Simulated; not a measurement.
# CHBSi+ (doublet): correlated methods under varied settings

Aim: run CHBSi+ (doublet) at one geometry under a spread of methods and options, and see what each costs and gives.

Computed with an electronic-structure code, Gaussian basis. Level: the settings change from run to run.

13 further runs of the same task are left out: 4 that didn't finish, 9 set aside as unsound or not needed. Runs told in other sessions of the task aren't counted.

## Step 1: The geometry

The geometry is a PBE0/def2-TZVP stationary point (not a proven minimum) of the parent state, kept for this charge and spin.

4 atoms, charge 1, spin multiplicity 2.

Atoms are counted from 1 here; the program's logs count them from 0.

Bond lengths: B1–C2 1.363 Å, B1–H4 1.175 Å, C2–Si3 1.675 Å. Angles: C2–B1–H4 180.0°, B1–C2–Si3 180.0°.

As a file:

```xyz
4
CHBSi
B     0.00000    0.00000    0.80650
C     0.00000    0.00000   -0.55610
Si    0.00000    0.00000   -2.23140
H     0.00000    0.00000    1.98100
```

## Step 2: CCSD(T) on ROHF/6-31G*

Contents of in.yaml:

```yaml
crystal:
  periodic: [false, false, false]
  atoms:
    - {symbol: B, position_ang: [0.000000, 0.000000, 0.806500]}
    - {symbol: C, position_ang: [0.000000, 0.000000, -0.556100]}
    - {symbol: Si, position_ang: [0.000000, 0.000000, -2.231400]}
    - {symbol: H, position_ang: [0.000000, 0.000000, 1.981000]}
basis:
  gaussian: {orbitals: "6-31G*"}
total_charge: 1
magnetization: {spin_polarized: false, initial_magnetization: 1}
correlation: {method: ccsd_t, electrons: valence}
```

The run is started by

```
dft run in.yaml --threads 1 --pin off --events-out ev --progress --plain --max-ram 2393MiB
```

Log:

```text
Functional definition: HF
  name "HF"
  cite "Fock, Z. Phys. 61, 126 (1930) doi:10.1007/BF01340294"
  parent pbe
  exchange = exact_x
  correlation = 0
480 factors; integrals over basis functions are off by at most 1.2e-3 eV
mean field evaluation 1: about -9559.0674 eV, gradient 5.0e1 eV
mean field evaluation 2: about -9559.1215 eV, gradient 5.0e1 eV
mean field evaluation 4: about -9568.6259 eV, gradient 1.0e1 eV
mean field evaluation 8: about -9569.1262 eV, gradient 5.8e-1 eV
mean field evaluation 16: about -9559.0674 eV, gradient 5.0e1 eV
mean field evaluation 32: about -9567.5055 eV, gradient 6.8e-5 eV
mean field evaluation 64: about -9561.4648 eV, gradient 5.7e-2 eV
mean field evaluation 96: about -9557.0625 eV, gradient 2.8e1 eV
mean field evaluation 128: about -9569.1286 eV, gradient 1.2e-1 eV
mean field evaluation 160: about -9569.0206 eV, gradient 3.4e0 eV
mean field evaluation 192: about -9561.4648 eV, gradient 6.7e-3 eV
mean field evaluation 224: about -9569.1285 eV, gradient 5.5e-4 eV
mean field evaluation 256: about -9569.1285 eV, gradient 2.7e-3 eV
mean field evaluation 288: about -9564.1562 eV, gradient 4.4e-1 eV
mean field evaluation 320: about -9563.7336 eV, gradient 2.0e-1 eV
mean field evaluation 352: about -9560.2532 eV, gradient 1.1e-2 eV
mean field evaluation 384: about -9559.7685 eV, gradient 2.6e-3 eV
mean field evaluation 416: about -9559.0140 eV, gradient 3.7e-1 eV
mean field evaluation 448: about -9555.0944 eV, gradient 3.3e1 eV
mean field evaluation 480: about -9557.3700 eV, gradient 3.1e-4 eV
mean field evaluation 512: about -9556.6280 eV, gradient 2.4e-3 eV
mean field -9569.12851793 eV, -351.6589868455 hartree, gradient 3.1e-6 eV, S^2 0.750000; 9 other end points of the search recorded, 0 dependent functions left out
mean field evaluation 544: about -9558.9976 eV, gradient 3.8e1 eV
mean field evaluation 576: about -9563.3235 eV, gradient 1.7e1 eV
mean field evaluation 608: about -9567.9591 eV, gradient 9.0e-2 eV
mean field evaluation 640: about -9569.1818 eV, gradient 5.9e-1 eV
mean field evaluation 672: about -9565.9659 eV, gradient 5.2e0 eV
mean field evaluation 704: about -9569.1518 eV, gradient 4.7e-1 eV
mean field evaluation 736: about -9565.9161 eV, gradient 4.2e-1 eV
determinant -9569.12851793 eV, -351.6589868455 hartree, with singles and doubles -9575.91866305 eV, -351.9085200764 hartree
determinant -9567.50545769 eV, -351.5993404821 hartree, with singles and doubles -9574.99285713 eV, -351.8744973363 hartree
determinant -9561.46482061 eV, -351.3773511636 hartree, with singles and doubles -9569.59257461 eV, -351.6760406141 hartree
7 core orbitals not correlated: weight in the atoms' cores, before any rotation towards them, 1.000 or more for the frozen orbitals, at most 0.000 for the correlated occupied ones
reference -9569.12851793 eV, -351.6589868455 hartree; 6, 5 occupied and 38, 39 virtual orbitals, 480 factors
second order -5.81323605 eV of doubles, -0.03890567 eV of singles
cycle   1  -6.79020356 eV  change   -5.8e-5 eV  update   3.8e-4
cycle   2  -6.79025989 eV  change   -5.6e-5 eV  update   2.2e-4
cycle   3  -6.79023978 eV  change    2.0e-5 eV  update   1.0e-4
cycle   4  -6.79023757 eV  change    2.2e-6 eV  update   2.9e-5
cycle   5  -6.79027017 eV  change   -3.3e-5 eV  update   1.1e-5
cycle   6  -6.79028546 eV  change   -1.5e-5 eV  update   4.7e-6
cycle   7  -6.79028222 eV  change    3.2e-6 eV  update   2.4e-6
perturbative correction -0.28187869 eV, -0.0103588508 hartree
Total energy: -9576.20067883 eV, -351.9188839652 hartree
```

Run time: 4.1 s. Hardware: 1 thread of Intel Xeon 6975P-C, shared host.

From the report: correlation -7.0722 eV; T1 0.019; largest double amplitude 0.07.

## Step 3: BCCD(T) on ROHF/cc-pVDZ

in.yaml: that of step 2 with these lines changed.

```diff
@@ -8,5 +8,7 @@
 basis:
-  gaussian: {orbitals: "6-31G*"}
+  gaussian: {orbitals: cc-pVDZ}
 total_charge: 1
 magnetization: {spin_polarized: false, initial_magnetization: 1}
-correlation: {method: ccsd_t, electrons: valence}
+correlation: {method: bccd_t, electrons: outside_noble_gas}
+accuracy: high
+output: {forces: true}
```

Same command.

Log:

```text
Functional definition: HF
  name "HF"
  cite "Fock, Z. Phys. 61, 126 (1930) doi:10.1007/BF01340294"
  parent pbe
  exchange = exact_x
  correlation = 0
1007 factors; integrals over basis functions are off by at most 3.7e-9 eV
mean field evaluation 1: about -9559.0132 eV, gradient 5.1e1 eV
mean field evaluation 2: about -9559.0227 eV, gradient 5.1e1 eV
mean field evaluation 4: about -9569.0562 eV, gradient 1.0e1 eV
mean field evaluation 8: about -9569.5769 eV, gradient 4.8e-1 eV
mean field evaluation 16: about -9569.5789 eV, gradient 1.2e-8 eV
mean field evaluation 32: about -9567.9988 eV, gradient 3.2e-4 eV
mean field evaluation 64: about -9561.1718 eV, gradient 1.1e1 eV
mean field evaluation 96: about -9567.6623 eV, gradient 1.0e1 eV
mean field evaluation 128: about -9568.2316 eV, gradient 8.4e0 eV
mean field evaluation 160: about -9567.9987 eV, gradient 3.2e-2 eV
mean field evaluation 192: about -9561.9868 eV, gradient 3.6e-2 eV
mean field evaluation 224: about -9569.5786 eV, gradient 2.3e-1 eV
mean field evaluation 256: about -9564.7311 eV, gradient 7.9e0 eV
mean field evaluation 288: about -9560.7335 eV, gradient 7.0e-1 eV
mean field evaluation 320: about -9560.2500 eV, gradient 3.1e-3 eV
mean field evaluation 352: about -9560.1318 eV, gradient 7.7e-1 eV
mean field evaluation 384: about -9559.1899 eV, gradient 1.3e-1 eV
mean field evaluation 416: about -9557.9163 eV, gradient 6.0e-5 eV
mean field evaluation 448: about -9556.5240 eV, gradient 1.2e1 eV
mean field evaluation 480: about -9557.1755 eV, gradient 4.9e-2 eV
mean field -9569.57894070 eV, -351.6755395771 hartree, gradient 1.2e-8 eV, S^2 0.750000; 9 other end points of the search recorded, 0 dependent functions left out
mean field evaluation 512: about -9568.4090 eV, gradient 8.6e-2 eV
mean field evaluation 544: about -9569.5944 eV, gradient 2.4e0 eV
mean field evaluation 576: about -9568.8539 eV, gradient 4.2e0 eV
mean field evaluation 608: about -9566.6446 eV, gradient 1.6e0 eV
determinant -9569.57894070 eV, -351.6755395771 hartree, with singles and doubles -9576.52221968 eV, -351.9307003733 hartree
determinant -9567.99877443 eV, -351.6174695378 hartree, with singles and doubles -9575.63351425 eV, -351.8980410512 hartree
determinant -9561.98684749 eV, -351.3965352980 hartree, with singles and doubles -9570.28437083 eV, -351.7014636564 hartree
7 core orbitals not correlated: weight in the atoms' cores, before any rotation towards them, 1.000 or more for the frozen orbitals, at most 0.000 for the correlated occupied ones
reference -9569.57894070 eV, -351.6755395771 hartree; 6, 5 occupied and 38, 39 virtual orbitals, 1007 factors
second order -5.90147997 eV of doubles, -0.04276753 eV of singles
cycle   1  -6.93389102 eV  change    9.4e-3 eV  update   6.0e-3
cycle   2  -6.93440044 eV  change   -5.1e-4 eV  update   1.5e-3
cycle   3  -6.93405218 eV  change    3.5e-4 eV  update   6.4e-4
cycle   4  -6.93370603 eV  change    3.5e-4 eV  update   2.6e-4
cycle   5  -6.93384159 eV  change   -1.4e-4 eV  update   1.1e-4
cycle   6  -6.93385151 eV  change   -9.9e-6 eV  update   3.2e-5
cycle   7  -6.93385395 eV  change   -2.4e-6 eV  update   1.3e-5
cycle   8  -6.93385264 eV  change    1.3e-6 eV  update   6.6e-6
cycle   9  -6.93385076 eV  change    1.9e-6 eV  update   3.5e-6
cycle  10  -6.93385078 eV  change   -1.6e-8 eV  update   1.7e-6
cycle  11  -6.93385119 eV  change   -4.1e-7 eV  update   7.2e-7
cycle  12  -6.93385117 eV  change    1.9e-8 eV  update   2.6e-7
cycle  13  -6.93385116 eV  change    8.5e-9 eV  update   1.1e-7
cycle  14  -6.93385120 eV  change   -3.7e-8 eV  update   5.4e-8
cycle  15  -6.93385119 eV  change    1.1e-8 eV  update   3.4e-8
cycle  16  -6.93385118 eV  change    3.6e-9 eV  update   2.5e-8
cycle  17  -6.93385087 eV  change    3.1e-7 eV  update   9.6e-8
cycle  18  -6.93385079 eV  change    8.3e-8 eV  update   3.1e-8
cycle  19  -6.93385077 eV  change    1.8e-8 eV  update   1.0e-8
cycle  20  -6.93385077 eV  change    3.9e-9 eV  update   4.3e-9
cycle  21  -6.93385077 eV  change  -8.3e-11 eV  update   1.7e-9
cycle  22  -6.93385077 eV  change  -3.1e-10 eV  update  7.5e-10
perturbative correction -0.28443801 eV, -0.0104529041 hartree
the calculation of the forces begins
Total energy: -9576.79722948 eV, -351.9408067970 hartree
Atom 0 at     0.000000     0.000000     0.806500 Å, force    -0.000000    -0.000000     3.468488 eV/Å
Atom 1 at     0.000000     0.000000    -0.556100 Å, force     0.000000     0.000000     0.225373 eV/Å
Atom 2 at     0.000000     0.000000    -2.231400 Å, force     0.000000    -0.000000    -3.955207 eV/Å
Atom 3 at     0.000000     0.000000     1.981000 Å, force     0.000000     0.000000     0.261346 eV/Å
Dipole moment:     0.000000     0.000000     0.292893 e Å
```

It took 13 s on 1 thread of Intel Xeon 6975P-C, shared host; peak memory 0.4 GiB.

From the report: correlation -7.2183 eV; largest double amplitude 0.07.

## Step 4: BCCD(T) on UHF/cc-pVDZ

in.yaml: that of step 3 with these lines changed.

```diff
@@ -10,5 +10,4 @@
 total_charge: 1
-magnetization: {spin_polarized: false, initial_magnetization: 1}
-correlation: {method: bccd_t, electrons: outside_noble_gas}
+magnetization: {spin_polarized: true, initial_magnetization: 1}
+correlation: {method: bccd_t, electrons: valence}
 accuracy: high
-output: {forces: true}
```

Launched as before.

Log:

```text
Functional definition: HF
  name "HF"
  cite "Fock, Z. Phys. 61, 126 (1930) doi:10.1007/BF01340294"
  parent pbe
  exchange = exact_x
  correlation = 0
1007 factors; integrals over basis functions are off by at most 3.7e-9 eV
mean field evaluation 1: about -9558.9317 eV, gradient 3.8e1 eV
mean field evaluation 2: about -9558.9412 eV, gradient 3.8e1 eV
mean field evaluation 4: about -9567.8058 eV, gradient 5.3e0 eV
mean field evaluation 8: about -9568.1523 eV, gradient 5.4e-1 eV
mean field evaluation 16: about -9568.4104 eV, gradient 2.2e-3 eV
mean field evaluation 32: about -9569.6418 eV, gradient 1.9e-1 eV
mean field evaluation 64: about -9568.1407 eV, gradient 5.4e-1 eV
mean field evaluation 96: about -9568.1876 eV, gradient 1.9e0 eV
mean field evaluation 128: about -9568.4104 eV, gradient 2.8e-7 eV
mean field evaluation 160: about -9569.4840 eV, gradient 1.3e0 eV
mean field evaluation 192: about -9569.5944 eV, gradient 2.4e0 eV
mean field evaluation 224: about -9569.3662 eV, gradient 5.0e0 eV
mean field evaluation 256: about -9568.0460 eV, gradient 3.6e-1 eV
mean field evaluation 288: about -9567.9786 eV, gradient 1.0e0 eV
mean field evaluation 320: about -9565.6063 eV, gradient 1.0e1 eV
mean field evaluation 352: about -9564.8662 eV, gradient 1.4e-1 eV
mean field evaluation 384: about -9564.4017 eV, gradient 1.4e1 eV
mean field evaluation 416: about -9565.7935 eV, gradient 2.3e0 eV
mean field evaluation 448: about -9569.6456 eV, gradient 2.7e-2 eV
mean field evaluation 480: about -9565.8999 eV, gradient 6.1e0 eV
mean field evaluation 512: about -9565.7459 eV, gradient 8.7e0 eV
mean field evaluation 544: about -9564.8670 eV, gradient 1.1e-1 eV
mean field evaluation 576: about -9565.0389 eV, gradient 5.6e0 eV
mean field evaluation 608: about -9566.7502 eV, gradient 6.3e-1 eV
mean field evaluation 640: about -9565.8885 eV, gradient 1.4e-1 eV
mean field evaluation 672: about -9562.5590 eV, gradient 2.6e0 eV
mean field evaluation 704: about -9565.8361 eV, gradient 1.3e0 eV
mean field evaluation 736: about -9565.5620 eV, gradient 1.8e-1 eV
mean field evaluation 768: about -9567.9707 eV, gradient 3.2e0 eV
mean field evaluation 800: about -9569.6455 eV, gradient 5.3e-2 eV
mean field evaluation 832: about -9569.6455 eV, gradient 3.0e-2 eV
mean field evaluation 864: about -9568.0692 eV, gradient 5.6e0 eV
mean field evaluation 896: about -9568.3288 eV, gradient 7.1e-1 eV
mean field evaluation 928: about -9566.7567 eV, gradient 2.4e-1 eV
mean field evaluation 960: about -9566.4133 eV, gradient 6.4e-2 eV
mean field evaluation 992: about -9564.8673 eV, gradient 2.8e-3 eV
mean field evaluation 1024: about -9565.8893 eV, gradient 1.5e-4 eV
mean field evaluation 1056: about -9565.5627 eV, gradient 1.4e-3 eV
mean field evaluation 1088: about -9565.5627 eV, gradient 2.5e-2 eV
mean field -9569.64564692 eV, -351.6779909857 hartree, gradient 2.7e-8 eV, S^2 0.756620; 16 other end points of the search recorded, 0 dependent functions left out
determinant -9569.64564692 eV, -351.6779909857 hartree, with singles and doubles -9576.52390005 eV, -351.9307621257 hartree
determinant -9568.41042004 eV, -351.6325972350 hartree, with singles and doubles -9575.61893152 eV, -351.8975051458 hartree
determinant -9566.76145234 eV, -351.5719987898 hartree, with singles and doubles -9572.93008289 eV, -351.7986917812 hartree
determinant -9566.41339015 eV, -351.5592077403 hartree, with singles and doubles -9572.61177723 eV, -351.7869942640 hartree
7 core orbitals not correlated: weight in the atoms' cores, before any rotation towards them, 1.000 or more for the frozen orbitals, at most 0.000 for the correlated occupied ones
reference -9569.64564692 eV, -351.6779909857 hartree; 6, 5 occupied and 38, 39 virtual orbitals, 1007 factors
second order -5.87060085 eV of doubles, -0.00000000 eV of singles
cycle   1  -6.86726708 eV  change    1.1e-2 eV  update   5.9e-3
cycle   2  -6.86779442 eV  change   -5.3e-4 eV  update   1.4e-3
cycle   3  -6.86755505 eV  change    2.4e-4 eV  update   5.5e-4
cycle   4  -6.86726463 eV  change    2.9e-4 eV  update   2.2e-4
cycle   5  -6.86739062 eV  change   -1.3e-4 eV  update   1.0e-4
cycle   6  -6.86740450 eV  change   -1.4e-5 eV  update   3.0e-5
cycle   7  -6.86740875 eV  change   -4.3e-6 eV  update   9.7e-6
cycle   8  -6.86740876 eV  change   -1.3e-8 eV  update   4.7e-6
cycle   9  -6.86740802 eV  change    7.4e-7 eV  update   2.4e-6
cycle  10  -6.86740812 eV  change   -9.8e-8 eV  update   1.1e-6
cycle  11  -6.86740821 eV  change   -8.7e-8 eV  update   5.4e-7
cycle  12  -6.86740820 eV  change    1.1e-8 eV  update   2.2e-7
cycle  13  -6.86740823 eV  change   -3.5e-8 eV  update   1.1e-7
cycle  14  -6.86740822 eV  change    1.8e-8 eV  update   5.6e-8
cycle  15  -6.86740820 eV  change    1.5e-8 eV  update   3.7e-8
cycle  16  -6.86740818 eV  change    2.0e-8 eV  update   2.7e-8
cycle  17  -6.86740798 eV  change    2.0e-7 eV  update   1.0e-7
cycle  18  -6.86740793 eV  change    5.1e-8 eV  update   3.6e-8
cycle  19  -6.86740791 eV  change    2.5e-8 eV  update   1.3e-8
cycle  20  -6.86740790 eV  change    3.0e-9 eV  update   5.6e-9
cycle  21  -6.86740790 eV  change  -2.8e-10 eV  update   2.5e-9
cycle  22  -6.86740790 eV  change  -7.1e-10 eV  update  9.8e-10
perturbative correction -0.28443019 eV, -0.0104526167 hartree
Total energy: -9576.79748502 eV, -351.9408161880 hartree
```

Wall time 11 s (1 thread of Intel Xeon 6975P-C, shared host); peak memory 0.25 GiB.

From the report: ⟨S²⟩ of the determinant 0.757 (pure doublet: 0.75); correlation -7.1518 eV; largest double amplitude 0.07.

## Step 5: CASCI(1,3)/6-31G

in.yaml: that of step 4 with these lines changed.

```diff
@@ -8,6 +8,5 @@
 basis:
-  gaussian: {orbitals: cc-pVDZ}
+  gaussian: {orbitals: 6-31G}
 total_charge: 1
-magnetization: {spin_polarized: true, initial_magnetization: 1}
-correlation: {method: bccd_t, electrons: valence}
-accuracy: high
+magnetization: {spin_polarized: false, initial_magnetization: 1}
+correlation: {active_space: {window: {electrons: 1, orbitals: 3}, fixed_orbitals: true}}
```

Same command.

Log:

```text
Functional definition: HF
  name "HF"
  cite "Fock, Z. Phys. 61, 126 (1930) doi:10.1007/BF01340294"
  parent pbe
  exchange = exact_x
  correlation = 0
425 factors; integrals over basis functions are off by at most 2.1e-4 eV
mean field evaluation 1: about -9558.0913 eV, gradient 4.9e1 eV
mean field evaluation 2: about -9558.0978 eV, gradient 4.9e1 eV
mean field evaluation 4: about -9567.3587 eV, gradient 1.1e1 eV
mean field evaluation 8: about -9567.8988 eV, gradient 1.4e-1 eV
mean field evaluation 16: about -9566.4934 eV, gradient 1.1e0 eV
mean field evaluation 32: about -9560.3946 eV, gradient 1.5e0 eV
mean field evaluation 64: about -9566.5031 eV, gradient 7.6e-1 eV
mean field evaluation 96: about -9567.8769 eV, gradient 1.8e0 eV
mean field -9567.89908204 eV, -351.6138059099 hartree, gradient 2.9e-6 eV, S^2 0.750000; 7 other end points of the search recorded, 0 dependent functions left out
reference -9567.89908204 eV, -351.6138059099 hartree; 13, 12 occupied and 20, 21 virtual orbitals, 425 factors
state -9567.89908204 eV, -351.6138059099 hartree
Total energy: -9567.89908204 eV, -351.6138059099 hartree
```

Run time: 0.45 s. Hardware: 1 thread of Intel Xeon 6975P-C, shared host.

From the report: 2 determinants; active occupations 1.00, 0.00, 0.00. With so small a space the active step adds no correlation: the energy is the mean field's.

## Step 6: CCSD(T) on ROHF/cc-pVDZ

in.yaml: that of step 5 with these lines changed.

```diff
@@ -8,5 +8,6 @@
 basis:
-  gaussian: {orbitals: 6-31G}
+  gaussian: {orbitals: cc-pVDZ}
 total_charge: 1
 magnetization: {spin_polarized: false, initial_magnetization: 1}
-correlation: {active_space: {window: {electrons: 1, orbitals: 3}, fixed_orbitals: true}}
+correlation: {method: ccsd_t, electrons: outside_noble_gas}
+scf: {lower_state_search: off}
```

Same command.

Log:

```text
Functional definition: HF
  name "HF"
  cite "Fock, Z. Phys. 61, 126 (1930) doi:10.1007/BF01340294"
  parent pbe
  exchange = exact_x
  correlation = 0
these checks for a lower state are left out or cut short: stability, starts, cluster_reference, orbital_swaps, neighbouring_geometries, increment
495 factors; integrals over basis functions are off by at most 1.2e-3 eV
mean field evaluation 1: about -9559.0216 eV, gradient 5.1e1 eV
mean field evaluation 2: about -9559.0266 eV, gradient 5.1e1 eV
mean field evaluation 4: about -9569.0558 eV, gradient 1.0e1 eV
mean field evaluation 8: about -9569.5786 eV, gradient 1.7e-1 eV
mean field -9569.57890303 eV, -351.6755381929 hartree, gradient 2.9e-6 eV, S^2 0.750000; 0 other end points of the search recorded, 0 dependent functions left out
7 core orbitals not correlated: weight in the atoms' cores, before any rotation towards them, 1.000 or more for the frozen orbitals, at most 0.000 for the correlated occupied ones
reference -9569.57890303 eV, -351.6755381929 hartree; 6, 5 occupied and 38, 39 virtual orbitals, 495 factors
second order -5.90145635 eV of doubles, -0.04276760 eV of singles
cycle   1  -6.60346850 eV  change   -6.6e-1 eV  update   8.0e-2
cycle   2  -6.90246582 eV  change   -3.0e-1 eV  update   3.0e-2
cycle   3  -6.94552185 eV  change   -4.3e-2 eV  update   1.1e-2
cycle   4  -6.94317600 eV  change    2.3e-3 eV  update   3.3e-3
cycle   5  -6.94327011 eV  change   -9.4e-5 eV  update   9.8e-4
cycle   6  -6.94333403 eV  change   -6.4e-5 eV  update   4.0e-4
cycle   7  -6.94334683 eV  change   -1.3e-5 eV  update   1.5e-4
cycle   8  -6.94340349 eV  change   -5.7e-5 eV  update   5.9e-5
cycle   9  -6.94340567 eV  change   -2.2e-6 eV  update   2.2e-5
cycle  10  -6.94340082 eV  change    4.8e-6 eV  update   9.2e-6
perturbative correction -0.27324054 eV, -0.0100414045 hartree
Total energy: -9576.79554439 eV, -351.9407448712 hartree
Checks for a lower state left out: stability, starts, cluster_reference, orbital_swaps, neighbouring_geometries, increment
```

It took 0.66 s on 1 thread of Intel Xeon 6975P-C, shared host.

From the report: correlation -7.2166 eV; T1 0.018; largest double amplitude 0.07.

[end of part 1 of 2]
